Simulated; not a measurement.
**CH3B (triplet): correlated methods under varied settings at distance B1–C2 = 1.511 Å**

What do other methods and options give for CH3B (triplet) at this geometry, and how long do they take?

The runs use an electronic-structure code, Gaussian basis; the settings change from run to run.

21 further runs of the same task are left out: 18 that didn't finish, 3 set aside as unsound or not needed.

## 1. The system

The geometry derives from a PBE0/def2-TZVP stationary point (not a proven minimum). One bond is set to the value named and the two fragments are kept rigid.

5 atoms, charge 0, spin multiplicity 3.

Atoms are counted from 1 here; the program's logs count them from 0.

Bond lengths: B1–C2 1.511 Å, B1–H3 1.194 Å, C2–H4 1.092 Å, C2–H5 1.087 Å. Angles: C2–B1–H3 128.3°, B1–C2–H4 123.5°, B1–C2–H5 123.0°, H4–C2–H5 113.6°.

Coordinates:

```xyz
5
CH3B
B     0.0000   -0.1667    0.8218
C     0.0000    0.0690   -0.6707
H     0.0000    0.6438    1.6981
H     0.0000    1.0623   -1.1234
H     0.0000   -0.7400   -1.3974
```

## 2. CCSDT(Q)/B on UHF/STO-3G

in.yaml

```yaml
crystal:
  periodic: [false, false, false]
  atoms:
    - {symbol: B, position_ang: [0.000000, -0.166725, 0.821814]}
    - {symbol: C, position_ang: [0.000000, 0.069000, -0.670687]}
    - {symbol: H, position_ang: [0.000000, 0.643783, 1.698084]}
    - {symbol: H, position_ang: [0.000000, 1.062299, -1.123373]}
    - {symbol: H, position_ang: [0.000000, -0.740028, -1.397397]}
basis:
  gaussian: {orbitals: STO-3G, point_charges: [{charge: 0.50, position_ang: [4.923, -0.876, 0.649]}]}
magnetization: {spin_polarized: true, initial_magnetization: 2}
correlation: {method: ccsdt_q_b, electrons: outside_noble_gas}
accuracy: high
scf: {omitted_lower_state_checks: [cluster_reference]}
```

Command:

```
$ dft run in.yaml --threads 1 --pin off --events-out ev --progress --plain --max-ram 2393MiB
```

Standard output:

```text
Functional definition: HF
  name "HF"
  cite "Fock, Z. Phys. 61, 126 (1930) doi:10.1007/BF01340294"
  parent pbe
  exchange = exact_x
  correlation = 0
these checks for a lower state are left out or cut short: cluster_reference
209 factors; integrals over basis functions are off by at most 1.4e-8 eV
mean field evaluation 1: about -1723.3101 eV, gradient 9.4e0 eV
mean field evaluation 2: about -1723.3444 eV, gradient 9.3e0 eV
mean field evaluation 4: about -1724.5450 eV, gradient 1.0e0 eV
mean field evaluation 8: about -1724.5669 eV, gradient 7.2e-3 eV
mean field -1724.56693602 eV, -63.3766659452 hartree, gradient 6.4e-8 eV, S^2 2.006682; 0 other end points of the search recorded, 0 dependent functions left out
2 core orbitals not correlated: weight in the atoms' cores, before any rotation towards them, 1.000 or more for the frozen orbitals, at most 0.000 for the correlated occupied ones
reference -1724.56693602 eV, -63.3766659452 hartree; 6, 4 occupied and 5, 7 virtual orbitals, 209 factors
second order -1.64003308 eV of doubles, -0.00000000 eV of singles
cycle   1  -2.08518461 eV  change   -4.5e-1 eV  update   5.6e-2
cycle   2  -2.36393360 eV  change   -2.8e-1 eV  update   2.6e-2
cycle   3  -2.38936319 eV  change   -2.5e-2 eV  update   7.7e-3
cycle   4  -2.39240238 eV  change   -3.0e-3 eV  update   2.9e-3
cycle   5  -2.39181928 eV  change    5.8e-4 eV  update   8.5e-4
cycle   6  -2.39158882 eV  change    2.3e-4 eV  update   3.3e-4
cycle   7  -2.39157461 eV  change    1.4e-5 eV  update   1.6e-4
cycle   8  -2.39165049 eV  change   -7.6e-5 eV  update   6.6e-5
cycle   9  -2.39164818 eV  change    2.3e-6 eV  update   3.1e-5
cycle  10  -2.39164337 eV  change    4.8e-6 eV  update   1.6e-5
cycle  11  -2.39164122 eV  change    2.1e-6 eV  update   8.9e-6
cycle  12  -2.39164283 eV  change   -1.6e-6 eV  update   4.9e-6
cycle  13  -2.39164336 eV  change   -5.3e-7 eV  update   2.4e-6
cycle  14  -2.39164155 eV  change    1.8e-6 eV  update   1.1e-6
cycle  15  -2.39164091 eV  change    6.4e-7 eV  update   3.9e-7
cycle  16  -2.39164082 eV  change    9.0e-8 eV  update   1.7e-7
cycle  17  -2.39164082 eV  change  -4.3e-10 eV  update   7.4e-8
cycle  18  -2.39164083 eV  change   -5.5e-9 eV  update   3.6e-8
cycle  19  -2.39164082 eV  change    8.3e-9 eV  update   1.9e-8
cycle  20  -2.39164076 eV  change    6.2e-8 eV  update   3.4e-8
cycle  21  -2.39164074 eV  change    1.4e-8 eV  update   1.4e-8
cycle  22  -2.39164074 eV  change  -3.5e-10 eV  update   5.6e-9
cycle  23  -2.39164074 eV  change   -2.3e-9 eV  update   3.0e-9
cycle  24  -2.39164074 eV  change  -2.2e-10 eV  update   1.5e-9
cycle  25  -2.39164074 eV  change   3.7e-10 eV  update  8.3e-10
perturbative correction -0.00084282 eV, -0.0000309732 hartree
Total energy: -1726.95941958 eV, -63.4645880945 hartree
Checks for a lower state left out: cluster_reference
```

It took 0.51 s on 1 thread of Arm Neoverse V2, shared host.

From the report: ⟨S²⟩ of the determinant 2.007 (pure triplet: 2.00); correlation -2.3925 eV; T1 0.013; largest double amplitude 0.05.

## 3. MRCISD+Q(relaxed)(2,3)/6-31G

in.yaml

```yaml
crystal:
  periodic: [false, false, false]
  atoms:
    - {symbol: B, position_ang: [0.000000, -0.166725, 0.821814]}
    - {symbol: C, position_ang: [0.000000, 0.069000, -0.670687]}
    - {symbol: H, position_ang: [0.000000, 0.643783, 1.698084]}
    - {symbol: H, position_ang: [0.000000, 1.062299, -1.123373]}
    - {symbol: H, position_ang: [0.000000, -0.740028, -1.397397]}
basis:
  gaussian: {orbitals: 6-31G}
magnetization: {spin_polarized: false, initial_magnetization: 2}
correlation: {method: fic_mrcisd_q_relaxed, electrons: all, active_space: {window: {electrons: 2, orbitals: 3}}}
scf: {lower_state_search: off}
```

The command is unchanged.

Standard output:

```text
Functional definition: HF
  name "HF"
  cite "Fock, Z. Phys. 61, 126 (1930) doi:10.1007/BF01340294"
  parent pbe
  exchange = exact_x
  correlation = 0
these checks for a lower state are left out or cut short: stability, starts, cluster_reference, orbital_swaps, neighbouring_geometries, increment
349 factors; integrals over basis functions are off by at most 2.6e-4 eV
mean field evaluation 1: about -1744.9229 eV, gradient 1.3e1 eV
mean field evaluation 2: about -1744.9224 eV, gradient 1.3e1 eV
mean field evaluation 4: about -1745.9369 eV, gradient 5.4e-1 eV
mean field evaluation 8: about -1745.9383 eV, gradient 2.3e-4 eV
mean field -1745.93832295 eV, -64.1620499291 hartree, gradient 2.5e-6 eV, S^2 2.000000; 0 other end points of the search recorded, 0 dependent functions left out
reference -1745.93832295 eV, -64.1620499291 hartree; 8, 6 occupied and 16, 18 virtual orbitals, 349 factors
state -1745.93832295 eV, -64.1620499291 hartree
contracted CI cycle   1: correlation 0.00000000 eV, 0.0000000000 hartree, residual 1.54e1 eV
contracted CI cycle   2: correlation -3.38924211 eV, -0.1245523504 hartree, residual 2.39e0 eV
contracted CI cycle   3: correlation -3.49556993 eV, -0.1284598256 hartree, residual 6.15e-1 eV
contracted CI cycle   4: correlation -3.50333007 eV, -0.1287450053 hartree, residual 1.63e-1 eV
contracted CI cycle   5: correlation -3.50388009 eV, -0.1287652184 hartree, residual 4.49e-2 eV
contracted CI cycle   6: correlation -3.50392231 eV, -0.1287667698 hartree, residual 1.32e-2 eV
contracted CI cycle   7: correlation -3.50392596 eV, -0.1287669040 hartree, residual 3.85e-3 eV
contracted CI cycle   8: correlation -3.50392629 eV, -0.1287669163 hartree, residual 1.24e-3 eV
state -1745.93832295 eV, -64.1620499291 hartree; corrected -1749.67120638 eV, -64.2992308646 hartree
WARN: 1 active orbitals are nearly empty or full. The corrections depend on them more than the energy does, and are more stable in an active space without them
Total energy: -1749.67120638 eV, -64.2992308646 hartree
Checks for a lower state left out: stability, starts, cluster_reference, orbital_swaps, neighbouring_geometries, increment
```

Wall time 0.39 s (1 thread of Arm Neoverse V2, shared host).

From the report: 4 determinants; active occupations 1.00, 1.00, 0.00. 

## 4. NEVPT2(4,5)/cc-pVDZ

Edit in.yaml of step 3 so:

```diff
@@ -9,5 +9,5 @@
 basis:
-  gaussian: {orbitals: 6-31G}
+  gaussian: {orbitals: cc-pVDZ, point_charges: [{charge: 1.00, position_ang: [2.919, -0.748, -0.410]}]}
 magnetization: {spin_polarized: false, initial_magnetization: 2}
-correlation: {method: fic_mrcisd_q_relaxed, electrons: all, active_space: {window: {electrons: 2, orbitals: 3}}}
-scf: {lower_state_search: off}
+correlation: {method: sc_nevpt2, electrons: valence, active_space: {window: {electrons: 4, orbitals: 5}}}
+output: {forces: true}
```

The command is unchanged.

Standard output:

```text
Functional definition: HF
  name "HF"
  cite "Fock, Z. Phys. 61, 126 (1930) doi:10.1007/BF01340294"
  parent pbe
  exchange = exact_x
  correlation = 0
393 factors; integrals over basis functions are off by at most 1.1e-3 eV
mean field evaluation 1: about -1745.6500 eV, gradient 1.4e1 eV
mean field evaluation 2: about -1745.6504 eV, gradient 1.4e1 eV
mean field evaluation 4: about -1746.8189 eV, gradient 1.2e0 eV
mean field evaluation 8: about -1746.8269 eV, gradient 7.9e-4 eV
mean field -1746.82689747 eV, -64.1947044404 hartree, gradient 2.7e-6 eV, S^2 2.000000; 0 other end points of the search recorded, 0 dependent functions left out
reference -1746.82689747 eV, -64.1947044404 hartree; 8, 6 occupied and 35, 37 virtual orbitals, 393 factors
state -1747.40124081 eV, -64.2158111686 hartree
state -1747.40124081 eV, -64.2158111686 hartree; corrected -1751.65157341 eV, -64.3720080109 hartree
state -1747.37642170 eV, -64.2148990831 hartree
state -1747.37642170 eV, -64.2148990831 hartree; corrected -1751.67327107 eV, -64.3728053850 hartree
state -1747.37642170 eV, -64.2148990831 hartree; corrected -1751.67327107 eV, -64.3728053850 hartree
the orbitals are reached from a further start. From the first start the search ends at -1747.40123360 eV, -64.2158109037 hartree
the calculation of the forces begins
WARN: the results are in doubt because another end's mean lies 0.025 eV lower, and its corrected mean 0.022 eV higher
Total energy: -1751.67327107 eV, -64.3728053850 hartree
Atom 0 at     0.000000    -0.166725     0.821814 Å, force     0.211062    -0.403711     0.572146 eV/Å
Atom 1 at     0.000000     0.069000    -0.670687 Å, force     0.359020     0.181885    -0.525331 eV/Å
Atom 2 at     0.000000     0.643783     1.698084 Å, force    -0.054709     0.248676     0.263595 eV/Å
Atom 3 at     0.000000     1.062299    -1.123373 Å, force    -0.235048     0.304279    -0.114706 eV/Å
Atom 4 at     0.000000    -0.740028    -1.397397 Å, force    -0.074626    -0.301585    -0.295886 eV/Å
Dipole moment:    -0.219764     0.204207    -0.229789 e Å
In doubt: another end's mean lies 0.025 eV lower, and its corrected mean 0.022 eV higher
```

It took 1.4 s on 1 thread of Arm Neoverse V2, shared host.

From the report: 100 determinants; active occupations 1.98, 1.00, 1.00, 0.02, 0.01. The program marks this result as in doubt; its last lines say why.

## 5. BCCD(T) on UHF/STO-3G

in.yaml

```yaml
crystal:
  periodic: [false, false, false]
  atoms:
    - {symbol: B, position_ang: [0.000000, -0.166725, 0.821814]}
    - {symbol: C, position_ang: [0.000000, 0.069000, -0.670687]}
    - {symbol: H, position_ang: [0.000000, 0.643783, 1.698084]}
    - {symbol: H, position_ang: [0.000000, 1.062299, -1.123373]}
    - {symbol: H, position_ang: [0.000000, -0.740028, -1.397397]}
basis:
  gaussian: {orbitals: STO-3G}
magnetization: {spin_polarized: true, initial_magnetization: 2}
correlation: {method: bccd_t, electrons: valence}
```

Launched as before.

Standard output:

```text
Functional definition: HF
  name "HF"
  cite "Fock, Z. Phys. 61, 126 (1930) doi:10.1007/BF01340294"
  parent pbe
  exchange = exact_x
  correlation = 0
167 factors; integrals over basis functions are off by at most 1.1e-4 eV
mean field evaluation 1: about -1723.3207 eV, gradient 9.4e0 eV
mean field evaluation 2: about -1723.3550 eV, gradient 9.3e0 eV
mean field evaluation 4: about -1724.5562 eV, gradient 1.0e0 eV
mean field evaluation 8: about -1724.5776 eV, gradient 7.1e-3 eV
mean field evaluation 16: about -1724.5492 eV, gradient 4.6e-1 eV
mean field evaluation 32: about -1721.4239 eV, gradient 3.9e-1 eV
mean field -1724.57764066 eV, -63.3770593337 hartree, gradient 1.9e-6 eV, S^2 2.006722; 1 other end points of the search recorded, 0 dependent functions left out
determinant -1724.57764066 eV, -63.3770593337 hartree, with singles and doubles -1726.93722083 eV, -63.4637723053 hartree
determinant -1721.42709111 eV, -63.2612787732 hartree, with singles and doubles -1723.78974317 eV, -63.3481046348 hartree
2 core orbitals not correlated: weight in the atoms' cores, before any rotation towards them, 1.000 or more for the frozen orbitals, at most 0.000 for the correlated occupied ones
reference -1724.57764066 eV, -63.3770593337 hartree; 6, 4 occupied and 5, 7 virtual orbitals, 167 factors
second order -1.63695574 eV of doubles, -0.00000000 eV of singles
cycle   1  -2.35796745 eV  change    1.6e-3 eV  update   4.3e-3
cycle   2  -2.35617856 eV  change    1.8e-3 eV  update   9.8e-4
cycle   3  -2.35557207 eV  change    6.1e-4 eV  update   5.0e-4
cycle   4  -2.35563662 eV  change   -6.5e-5 eV  update   1.6e-4
cycle   5  -2.35568661 eV  change   -5.0e-5 eV  update   4.8e-5
cycle   6  -2.35569323 eV  change   -6.6e-6 eV  update   1.6e-5
cycle   7  -2.35569439 eV  change   -1.2e-6 eV  update   4.5e-6
perturbative correction -0.02231801 eV, -0.0008201717 hartree
Total energy: -1726.95565306 eV, -63.4644496774 hartree
```

Wall time 0.27 s (1 thread of Arm Neoverse V2, shared host).

From the report: ⟨S²⟩ of the determinant 2.007 (pure triplet: 2.00); correlation -2.3780 eV; largest double amplitude 0.05.

(Part 1 of 2 ends here.)
